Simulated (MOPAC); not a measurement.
A run for MOPAC: PM3 on CH6O2 (a complex), monomers drawn apart or pushed together.

```
PM3 1SCF PRECISE CHARGE=0 THREADS=1
CH6O2

O      0.14487543 1    -0.00836163 1    -0.15266882 1
H     -0.32316554 1    -0.70630735 1    -0.62397733 1
H     -0.14574739 1     0.81884071 1    -0.55223325 1
C      0.63315090 1    -0.32408007 1     4.97399356 1
O     -0.53309853 1    -0.13593368 1     4.19573568 1
H      1.13515550 1    -1.27351391 1     4.74994421 1
H      0.32940455 1    -0.33973294 1     6.02112042 1
H      1.35861722 1     0.48810237 1     4.84103419 1
H     -0.27981519 1    -0.12145774 1     3.26021126 1
```

The log:

```
*******************************************************************************
 **                                                                           **
 **                              MOPAC v23.2.5                                **
 **                                                                           **
 *******************************************************************************
 ** MOPAC's Digital Object Identifier: https://doi.org/10.5281/zenodo.6511958 **
 **                                                                           **
 ** Please cite the open-source release paper for use of this MOPAC version:  **
 ** J. E. Moussa and J. J. P. Stewart (2026)                                  **
 ** MOPAC: An open-source semiempirical molecular orbital program             **
 ** J. Open Source Softw., 11(119), 8025, https://doi.org/10.21105/joss.08025 **
 *******************************************************************************

                              PM3 CALCULATION RESULTS

 *******************************************************************************
 *  PM3        - The PM3 Hamiltonian to be used
 *
 *
 *
 *                 CHARGE ON SYSTEM = 0
 *
 *
 *
 *  PRECISE    - TIGHTER CRITERIA TO BE USED
 *  1SCF       - DO 1 SCF AND THEN STOP
 *  THREADS=1  - MULTI-THREADING NOT USED
 *  T=         - A TIME OF 172800.0 SECONDS REQUESTED
 *  DUMP=N     - RESTART FILE WRITTEN EVERY 7200.0 SECONDS REQUESTED
 *******************************************************************************
PM3 1SCF PRECISE CHARGE=0 THREADS=1
 CH6O2

   ATOM   CHEMICAL          X               Y               Z
  NUMBER   SYMBOL      (ANGSTROMS)     (ANGSTROMS)     (ANGSTROMS)

     1       O          0.14487543  *  -0.00836163  *  -0.15266882  *
     2       H         -0.32316554  *  -0.70630735  *  -0.62397733  *
     3       H         -0.14574739  *   0.81884071  *  -0.55223325  *
     4       C          0.63315090  *  -0.32408007  *   4.97399356  *
     5       O         -0.53309853  *  -0.13593368  *   4.19573568  *
     6       H          1.13515550  *  -1.27351391  *   4.74994421  *
     7       H          0.32940455  *  -0.33973294  *   6.02112042  *
     8       H          1.35861722  *   0.48810237  *   4.84103419  *
     9       H         -0.27981519  *  -0.12145774  *   3.26021126  *



          CARTESIAN COORDINATES

    NO.       ATOM           X           Y           Z

     1         O          0.1449     -0.0084     -0.1527
     2         H         -0.3232     -0.7063     -0.6240
     3         H         -0.1457      0.8188     -0.5522
     4         C          0.6332     -0.3241      4.9740
     5         O         -0.5331     -0.1359      4.1957
     6         H          1.1352     -1.2735      4.7499
     7         H          0.3294     -0.3397      6.0211
     8         H          1.3586      0.4881      4.8410
     9         H         -0.2798     -0.1215      3.2602

  H: (PM3): J. J. P. STEWART, J. COMP. CHEM. 10, 209 (1989).
  C: (PM3): J. J. P. STEWART, J. COMP. CHEM. 10, 209 (1989).
  O: (PM3): J. J. P. STEWART, J. COMP. CHEM. 10, 209 (1989).

           Empirical Formula: C H6 O2  =     9 atoms



      MOLECULAR POINT GROUP   :   Cs


      RHF CALCULATION, NO. OF DOUBLY OCCUPIED LEVELS = 11


 -------------------------------------------------------------------------------
 PM3 1SCF PRECISE CHARGE=0 THREADS=1
 CH6O2



     1SCF WAS SPECIFIED, SO BFGS WAS NOT USED
     SCF FIELD WAS ACHIEVED


                              PM3 CALCULATION
                                                       MOPAC v23.2.5 Linux




          FINAL HEAT OF FORMATION =       -105.07624 KCAL/MOL =    -439.63900 KJ/MOL


          COSMO AREA              =        108.64 SQUARE ANGSTROMS
          COSMO VOLUME            =         76.38 CUBIC ANGSTROMS

          IONIZATION POTENTIAL    =         10.994797 EV
          HOMO LUMO ENERGIES (EV) =        -10.995  3.563
          NO. OF FILLED LEVELS    =         11
          MOLECULAR WEIGHT        =         50.0572         POINT GROUP:  Cs

          MOLECULAR DIMENSIONS (Angstroms)

            Atom       Atom       Distance
            H     7    H     3     6.69156
            H     8    H     2     2.49629
            H     6    O     5     1.90901


          SCF CALCULATIONS        =          1





   ATOM   CHEMICAL          X               Y               Z
  NUMBER   SYMBOL      (ANGSTROMS)     (ANGSTROMS)     (ANGSTROMS)

     1       O          0.14487543  *  -0.00836163  *  -0.15266882  *
     2       H         -0.32316554  *  -0.70630735  *  -0.62397733  *
     3       H         -0.14574739  *   0.81884071  *  -0.55223325  *
     4       C          0.63315090  *  -0.32408007  *   4.97399356  *
     5       O         -0.53309853  *  -0.13593368  *   4.19573568  *
     6       H          1.13515550  *  -1.27351391  *   4.74994421  *
     7       H          0.32940455  *  -0.33973294  *   6.02112042  *
     8       H          1.35861722  *   0.48810237  *   4.84103419  *
     9       H         -0.27981519  *  -0.12145774  *   3.26021126  *

                             CARTESIAN COORDINATES

   1    O        0.144875430    -0.008361630    -0.152668820
   2    H       -0.323165540    -0.706307350    -0.623977330
   3    H       -0.145747390     0.818840710    -0.552233250
   4    C        0.633150900    -0.324080070     4.973993560
   5    O       -0.533098530    -0.135933680     4.195735680
   6    H        1.135155500    -1.273513910     4.749944210
   7    H        0.329404550    -0.339732940     6.021120420
   8    H        1.358617220     0.488102370     4.841034190
   9    H       -0.279815190    -0.121457740     3.260211260


           Empirical Formula: C H6 O2  =     9 atoms



      MOLECULAR POINT GROUP   :   Cs


                  EIGENVALUES
 -37.49675 -36.75212 -26.40951 -17.61465 -17.55691 -15.29374 -15.20505 -14.76216
 -12.47680 -12.31252 -10.99480   3.56303   3.85103   4.03490   4.37619   4.56627
   5.04872   5.75050


              NET ATOMIC CHARGES AND DIPOLE CONTRIBUTIONS

  ATOM NO.   TYPE          CHARGE      No. of ELECS.   s-Pop       p-Pop
    1          O          -0.359694        6.3597     1.77234     4.58736
    2          H           0.179852        0.8201     0.82015
    3          H           0.179879        0.8201     0.82012
    4          C           0.073133        3.9269     1.12434     2.80253
    5          O          -0.317210        6.3172     1.81480     4.50241
    6          H           0.007971        0.9920     0.99203
    7          H           0.037631        0.9624     0.96237
    8          H           0.008030        0.9920     0.99197
    9          H           0.190409        0.8096     0.80959
 DIPOLE           X         Y         Z       TOTAL
 POINT-CHG.     0.279     0.003    -0.959     0.999
 HYBRID        -0.038     0.047    -0.986     0.987
 SUM            0.240     0.049    -1.945     1.960


          ATOMIC ORBITAL ELECTRON POPULATIONS

     Atom    s        px        py        pz
    1  O   1.77234   1.73364   1.19243   1.66128
    2  H   0.82015
    3  H   0.82012
    4  C   1.12434   0.88474   0.96747   0.95032
    5  O   1.81480   1.31441   1.96673   1.22127
    6  H   0.99203
    7  H   0.96237
    8  H   0.99197
    9  H   0.80959

 **********************
 *                    *
 * JOB ENDED NORMALLY *
 *                    *
 **********************




 == MOPAC DONE ==
```

The run finished.

Cost: very roughly 0.010 core-seconds.
